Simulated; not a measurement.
**Property card for Mg**

Mg:
```
CELL_PARAMETERS angstrom
      3.18913     0.00000     0.00000
     -1.59456     2.76187     0.00000
      0.00000     0.00000     5.10787
ATOMIC_POSITIONS crystal
  Mg 0.33333 0.66667 0.25000
  Mg 0.66667 0.33333 0.75000
```

Space group P6_3/mmc (No. 194), hcp (Mg type); conventional cell a = 3.189 Å, b = 3.189 Å, c = 5.108 Å, α = 90.00°, β = 90.00°, γ = 120.00°.

Method: PBEsol in a plane-wave PAW code. Geometry: relaxed at this level of theory. Other levels are named where they apply.

**Cell and energy**

```
Item                  Value
---------------  ----------
Volume per atom    22.49 Å³
Density          1.79 g/cm³
```

**Electronic structure**

```
Item                                                                         Value
------------------------------------  --------------------------------------------
Electronic character                                             metallic (no gap)
Density of states at the Fermi level  0.40 states/eV per atom (mean over ±0.08 eV)
```

**Mechanics**

```
Item                                                                                               Value
--------------------------------------------  ----------------------------------------------------------
Bulk modulus (Birch–Murnaghan fit)                                                              37.2 GPa
Pressure derivative B′                                                                               4.0
Elastic constants (relaxed ions, GPa)         C11 = 63.4, C12 = 26.2, C13 = 21.6, C33 = 72.1, C44 = 19.4
Mechanical stability                                              stable (all eigenvalues of C positive)
Hill bulk and shear moduli                                                             37.5 and 20.0 GPa
Young's modulus                                                                                 50.9 GPa
Poisson's ratio                                                                                     0.27
Debye temperature from the elastic constants                                                       392 K
```

**Phonons**

```
Property                                               Result
-------------------------------  ----------------------------
Highest zone-centre frequency                       257 cm^-1
Zone-centre stability                  no imaginary mode at Γ
Dynamical stability on the path  stable (no imaginary branch)
Zero-point energy                               32.0 meV/atom
Vibrational entropy at 300 K          31.6 J/(K·mol of atoms)
```

Measured values beside these (the calculation is for a static lattice, so differences also hold thermal and zero-point effects unless the basis says static lattice):

```tsv
quantity	measured	PBEsol	basis and source
V (Å³/atom)	22.65	22.49	static lattice; 0 K; as given in K. Lejaeghere, V. Van Speybroeck, G. Van Oost et al., Critical reviews in solid state and materials sciences (2013), arXiv:1204.2733
B₀ (GPa)	38.6	37.2	static lattice; 0 K; as given in K. Lejaeghere, V. Van Speybroeck, G. Van Oost et al., Critical reviews in solid state and materials sciences (2013), arXiv:1204.2733
C11 (GPa)	63.5	63.4	0 K or low temperature; 0 K; extrapolated to 0 K; zero-point effects included; as given in arXiv:2305.03577
C12 (GPa)	25.9	26.2	0 K or low temperature; 0 K; extrapolated to 0 K; zero-point effects included; as given in arXiv:2305.03577
C13 (GPa)	21.7	21.6	0 K or low temperature; 0 K; extrapolated to 0 K; zero-point effects included; as given in arXiv:2305.03577
C33 (GPa)	66.5	72.1	0 K or low temperature; 0 K; extrapolated to 0 K; zero-point effects included; as given in arXiv:2305.03577
C44 (GPa)	18.4	19.4	0 K or low temperature; 0 K; extrapolated to 0 K; zero-point effects included; as given in arXiv:2305.03577
```

Symmetry was held in the PBEsol relaxation. As this level gives no gap, shear constants depend on the k-mesh and smearing (Fermi–Dirac, 0.1 eV here). As this level gives no gap, phonon frequencies hold no LO–TO term and depend on the k-mesh and smearing (Fermi–Dirac, 0.1 eV here). Axis ratios of metals converge slowly with the k-mesh, so a and c are less sure than the volume. On the denser mesh and wider smearing of the elastic run this cell carries a stress of 0.5 GPa.

Potentials: the earlier of the program's two PAW sets. The files were generated under PBE; for other functionals the program regenerates the frozen cores, and for LDA and PBEsol the local potential too.
